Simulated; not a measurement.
InSb (zinc blende, space group No. 216) is relaxed with the unnamed program at the r²SCAN level (PAW). What lattice parameters of the conventional cell result?

a = 6.556 Å.

Is it a metal or does it have a gap at this level?

Almost no gap at this level. The valence and conduction band edges at Γ (−0.031 and −0.007 eV from the Fermi level) lie closer together than the 0.05 eV smearing, so the run counts it as a metal.

Measured, for comparison: gap (eV) 0.26 [E0, Γ; static lattice; as given in arXiv:2302.06325] against 0.00 (the tiny gap at Γ is hidden by the smearing); a (Å) 6.468 [static lattice; 0 K; as given in Daniel Mejia-Rodriguez, S. B. Trickey, Physical review. B. (2018), arXiv:1807.09216] against 6.556. The calculation is for a static lattice.

Space group F-43m (zinc blende). The r²SCAN relaxation kept the symmetry of its start; of distortions, only those at the zone centre were tested. Spin–orbit coupling is left out wherever it is not named.

Potentials: the later of the program's two PAW sets.
